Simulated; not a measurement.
TiC (rock salt, Fm-3m), the unnamed program at the PBEsol level (PAW), all energies at zero smearing, with the estimated change up to a 700 eV cutoff added, with one set of potentials and settings (totals compare only within such a set). Cell of 2 atoms (1 Ti, 1 C): -2722.429 eV.

| element | reference phase | E (eV/atom) |
|---|---|---|
| Ti | P6/mmm, 3 atoms in the cell | -2473.9163 |
| C | P6_3/mmc, 4 atoms in the cell | -246.6953 |

Formation energy per atom, worked out: (-2722.429 − 1×(-2473.9163) − 1×(-246.6953))/2 = -0.909 eV/atom (-88 kJ per mol of atoms), at 0 K, without zero-point energy or fitted corrections.

Measured, for comparison: ΔH_f (eV/atom) -0.96 [room temperature; 298 K; as given in Amanda Wang, Ryan Kingsbury, Matthew McDermott et al., Scientific Reports (2021), doi:10.1038/s41598-021-94550-5] against -0.91. The calculation is for a static lattice.

Symmetry was held in the PBEsol relaxation. The run is not spin-polarised. The references are the lowest solids computed at this level, not always the standard phases.

Potentials: the earlier of the program's two PAW sets. The files were generated under PBE; for other functionals the program regenerates the frozen cores, and for LDA and PBEsol the local potential too.
